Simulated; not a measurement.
# SiPH3 (singlet): one geometry, many settings at a displaced geometry (v1)

What do other methods and options give for SiPH3 (singlet) at this geometry, and how long do they take?

Method: the settings change from run to run; program: unnamed code, Gaussian basis.

12 further runs of the same task are left out: 3 that didn't finish, 9 set aside as unsound or not needed. Runs told in other sessions of the task aren't counted.

### Step 1. What is computed

The geometry is a PBE0/def2-TZVP stationary point (not a proven minimum) with its atoms shifted at random (size 0.040 Å).

5 atoms, charge 0, spin multiplicity 1.

Atoms are counted from 1 here; the program's logs count them from 0.

Bond lengths: Si1–P2 2.070 Å, Si1–H4 1.462 Å, Si1–H5 1.450 Å, P2–H3 1.561 Å. Angles: P2–Si1–H4 127.3°, P2–Si1–H5 124.3°, H4–Si1–H5 108.3°, Si1–P2–H3 58.8°.

Geometry (Å):

```
Si   -0.0260    0.0077    1.0257
P    -0.0202   -0.0084   -1.0447
H     1.3119    0.0509   -0.2326
H     0.0384    1.1757    1.9031
H    -0.0040   -1.1834    1.8516
```

### Step 2. CISD/cc-pVDZ

in.yaml

```yaml
crystal:
  periodic: [false, false, false]
  atoms:
    - {symbol: Si, position_ang: [-0.026026, 0.007728, 1.025715]}
    - {symbol: P, position_ang: [-0.020215, -0.008414, -1.044686]}
    - {symbol: H, position_ang: [1.311926, 0.050897, -0.232573]}
    - {symbol: H, position_ang: [0.038416, 1.175735, 1.903114]}
    - {symbol: H, position_ang: [-0.003967, -1.183394, 1.851625]}
basis:
  gaussian: {orbitals: cc-pVDZ}
correlation: {active_space: {ras: {orbitals: [6, 0, 35], electrons: 12, max_holes: 2, max_particles: 2}, fixed_orbitals: true}}
accuracy: high
```

Run with:

```bash
dft run in.yaml --threads 1 --pin off --events-out ev --progress --plain --max-ram 2393MiB
```

The program printed:

```text
Functional definition: HF
  name "HF"
  cite "Fock, Z. Phys. 61, 126 (1930) doi:10.1007/BF01340294"
  parent pbe
  exchange = exact_x
  correlation = 0
1138 factors; integrals over basis functions are off by at most 3.4e-9 eV
mean field evaluation 1: about -17178.2425 eV, gradient 1.5e1 eV
mean field evaluation 2: about -17178.2514 eV, gradient 1.5e1 eV
mean field evaluation 4: about -17179.2594 eV, gradient 1.8e0 eV
mean field evaluation 8: about -17179.2815 eV, gradient 5.9e-4 eV
mean field -17179.28149159 eV, -631.3269502806 hartree, gradient 2.6e-8 eV, S^2 0.000000; 0 other end points of the search recorded, 0 dependent functions left out
reference -17179.28149159 eV, -631.3269502806 hartree; 16, 16 occupied and 35, 35 virtual orbitals, 1138 factors
state -17185.47313501 eV, -631.5544889794 hartree
Total energy: -17185.47313501 eV, -631.5544889794 hartree
```

Wall time 1.8 s (1 thread of Arm Neoverse V1, shared host).

From the report: 62,371 determinants.

### Step 3. BCCD(T) on UHF/cc-pVDZ

in.yaml: that of step 2 with these lines changed.

```diff
@@ -10,3 +10,3 @@
   gaussian: {orbitals: cc-pVDZ}
-correlation: {active_space: {ras: {orbitals: [6, 0, 35], electrons: 12, max_holes: 2, max_particles: 2}, fixed_orbitals: true}}
-accuracy: high
+magnetization: {spin_polarized: true, initial_magnetization: 0}
+correlation: {method: bccd_t, electrons: outside_noble_gas, diis_vectors: 1}
```

The command is unchanged.

The program printed (excerpt; [...] marks lines left out):

```text
Functional definition: HF
  name "HF"
  cite "Fock, Z. Phys. 61, 126 (1930) doi:10.1007/BF01340294"
  parent pbe
[...]
505 factors; integrals over basis functions are off by at most 1.1e-3 eV
[...]
mean field -17179.28144064 eV, -631.3269484083 hartree, gradient 2.5e-6 eV, S^2 0.000000; 4 other end points of the search recorded, 0 dependent functions left out
determinant -17179.28144064 eV, -631.3269484083 hartree, with singles and doubles -17186.10048976 eV, -631.5775438415 hartree
determinant -17178.20488936 eV, -631.2873858785 hartree, with singles and doubles -17184.67379012 eV, -631.5251135967 hartree
10 core orbitals not correlated: weight in the atoms' cores, before any rotation towards them, 1.000 or more for the frozen orbitals, at most 0.000 for the correlated occupied ones
reference -17179.28144064 eV, -631.3269484083 hartree; 6, 6 occupied and 35, 35 virtual orbitals, 505 factors
second order -5.83399924 eV of doubles, -0.00000000 eV of singles
cycle   1  -6.80799164 eV  change    1.1e-2 eV  update   6.1e-3
[...]
cycle  17  -6.80742178 eV  change   -2.8e-6 eV  update   1.1e-5
perturbative correction -0.25332508 eV, -0.0093095252 hartree
Total energy: -17186.34218751 eV, -631.5864260697 hartree
```

Run time: 3.3 s. Hardware: 1 thread of Arm Neoverse V1, shared host.

From the report: ⟨S²⟩ of the determinant 0.000 (pure singlet: 0.00); correlation -7.0607 eV; largest double amplitude 0.05.

### Step 4. CCSD on RHF/6-31G*

in.yaml: that of step 3 with these lines changed.

```diff
@@ -9,4 +9,5 @@
 basis:
-  gaussian: {orbitals: cc-pVDZ}
-magnetization: {spin_polarized: true, initial_magnetization: 0}
-correlation: {method: bccd_t, electrons: outside_noble_gas, diis_vectors: 1}
+  gaussian: {orbitals: "6-31G*"}
+magnetization: {spin_polarized: false}
+correlation: {method: ccsd, electrons: all}
+output: {forces: true}
```

Same command.

The program printed (excerpt; [...] marks lines left out):

```text
Functional definition: HF
  name "HF"
  cite "Fock, Z. Phys. 61, 126 (1930) doi:10.1007/BF01340294"
  parent pbe
[...]
427 factors; integrals over basis functions are off by at most 1.3e-3 eV
[...]
mean field -17178.13965191 eV, -631.2849884464 hartree, gradient 9.8e-7 eV, S^2 0.000000; 0 other end points of the search recorded, 0 dependent functions left out
reference -17178.13965191 eV, -631.2849884464 hartree; 16, 16 occupied and 28, 28 virtual orbitals, 427 factors
second order -5.44679613 eV of doubles, -0.00000000 eV of singles
cycle   1  -6.02987053 eV  change   -5.8e-1 eV  update   7.5e-2
[...]
cycle  13  -6.32431034 eV  change    4.8e-6 eV  update   2.2e-6
[...]
Total energy: -17184.46396225 eV, -631.5174025645 hartree
Atom 0 at    -0.026026     0.007728     1.025715 Å, force    -0.144968     0.071785    -1.273341 eV/Å
Atom 1 at    -0.020215    -0.008414    -1.044686 Å, force     0.105820     0.030452    -0.157490 eV/Å
Atom 2 at     1.311926     0.050897    -0.232573 Å, force    -0.270726     0.082809     0.257168 eV/Å
Atom 3 at     0.038416     1.175735     1.903114 Å, force     0.216556     0.507273     0.462194 eV/Å
Atom 4 at    -0.003967    -1.183394     1.851625 Å, force     0.093319    -0.692319     0.711470 eV/Å
Dipole moment:    -0.003727     0.004757     0.614009 e Å
```

It took 2.8 s on 1 thread of Arm Neoverse V1, shared host.

From the report: correlation -6.3243 eV; T1 0.010; largest double amplitude 0.04.

### Step 5. CCSDT on RHF/cc-pVDZ

in.yaml: that of step 4 with these lines changed.

```diff
@@ -9,5 +9,4 @@
 basis:
-  gaussian: {orbitals: "6-31G*"}
+  gaussian: {orbitals: cc-pVDZ}
 magnetization: {spin_polarized: false}
-correlation: {method: ccsd, electrons: all}
-output: {forces: true}
+correlation: {method: ccsdt, electrons: valence}
```

Same command.

The program printed (excerpt; [...] marks lines left out):

```text
Functional definition: HF
  name "HF"
  cite "Fock, Z. Phys. 61, 126 (1930) doi:10.1007/BF01340294"
  parent pbe
[...]
984 factors; integrals over basis functions are off by at most 2.1e-7 eV
[...]
mean field -17179.28149153 eV, -631.3269502784 hartree, gradient 2.9e-6 eV, S^2 0.000000; 0 other end points of the search recorded, 0 dependent functions left out
10 core orbitals not correlated: weight in the atoms' cores, before any rotation towards them, 1.000 or more for the frozen orbitals, at most 0.000 for the correlated occupied ones
reference -17179.28149153 eV, -631.3269502784 hartree; 6, 6 occupied and 35, 35 virtual orbitals, 984 factors
second order -5.83404998 eV of doubles, -0.00000000 eV of singles
cycle   1  -6.52193999 eV  change   -6.9e-1 eV  update   8.8e-2
[...]
cycle  17  -7.08996115 eV  change    5.9e-7 eV  update   8.5e-7
Total energy: -17186.37145268 eV, -631.5875015450 hartree
```

Run time: 12 s. Hardware: 1 thread of Arm Neoverse V1, shared host.

From the report: correlation -7.0900 eV; T1 0.016; largest double amplitude 0.05.

### Step 6. CCSDT on UHF/6-31G*

in.yaml: that of step 5 with these lines changed.

```diff
@@ -9,4 +9,4 @@
 basis:
-  gaussian: {orbitals: cc-pVDZ}
-magnetization: {spin_polarized: false}
-correlation: {method: ccsdt, electrons: valence}
+  gaussian: {orbitals: "6-31G*", point_charges: [{charge: 1.00, position_ang: [5.281, -0.266, -0.831]}]}
+magnetization: {spin_polarized: true, initial_magnetization: 0}
+correlation: {method: ccsdt, electrons: outside_noble_gas, diis_vectors: 2}
```

Same command.

The program printed (excerpt; [...] marks lines left out):

```text
Functional definition: HF
  name "HF"
  cite "Fock, Z. Phys. 61, 126 (1930) doi:10.1007/BF01340294"
  parent pbe
[...]
800 factors; integrals over basis functions are off by at most 1.7e-7 eV
[...]
mean field -17178.19577806 eV, -631.2870510444 hartree, gradient 6.5e-6 eV, S^2 0.000000; 4 other end points of the search recorded, 0 dependent functions left out
determinant -17178.19577806 eV, -631.2870510444 hartree, with singles and doubles -17183.92160948 eV, -631.4974714679 hartree
determinant -17177.09722147 eV, -631.2466798345 hartree, with singles and doubles -17182.58250617 eV, -631.4482603292 hartree
10 core orbitals not correlated: weight in the atoms' cores, before any rotation towards them, 1.000 or more for the frozen orbitals, at most 0.000 for the correlated occupied ones
reference -17178.19577806 eV, -631.2870510444 hartree; 6, 6 occupied and 28, 28 virtual orbitals, 800 factors
second order -4.81260149 eV of doubles, -0.00000000 eV of singles
cycle   1  -5.43237739 eV  change   -6.2e-1 eV  update   8.7e-2
[...]
cycle  28  -5.96716320 eV  change   -3.9e-7 eV  update   1.4e-6
Total energy: -17184.16294126 eV, -631.5063402472 hartree
```

Wall time 26 s (1 thread of Arm Neoverse V1, shared host).

From the report: ⟨S²⟩ of the determinant 0.000 (pure singlet: 0.00); correlation -5.9672 eV; T1 0.017; largest double amplitude 0.05.

### Step 7. The runs in one table

Where basis and cores are those of an earlier RCCSDT(Q)/cc-pVDZ run (-17186.3877 eV), and the records show the same count of frozen orbitals and kind of state, the miss against it is given; a blank cell means that this couldn't be shown.

| level | correlated | functions | energy (eV) | from RCCSDT(Q) (meV) | time |
| --- | --- | --- | --- | --- | --- |
| CISD/cc-pVDZ | outside noble gas | 51 | -17185.4731 | 914.6 | 1.8 s |
| BCCD(T) on UHF/cc-pVDZ | outside noble gas | 51 | -17186.3422 | 45.6 | 3.3 s |
| CCSD on RHF/6-31G* | all | 44 | -17184.4640 |  | 2.8 s |
| CCSDT on RHF/cc-pVDZ | valence | 51 | -17186.3715 | 16.3 | 12 s |
| CCSDT on UHF/6-31G* (beside a point charge) | outside noble gas | 44 | -17184.1629 |  | 26 s |

### Step 8. Results

```
quantity                                              value
    runs                                                  5
quickest                                CISD/cc-pVDZ, 1.8 s
 slowest  CCSDT on UHF/6-31G* (beside a point charge), 26 s
```

**Reading.** Total energies in different bases, with other cores or another treatment of relativity can't be set against each other. CCSDT on UHF/6-31G* (beside a point charge) took 14 times as long as CISD/cc-pVDZ; the jobs differ in more than the method. Among the correlated runs with a miss given, it spans +16 to +915 meV.
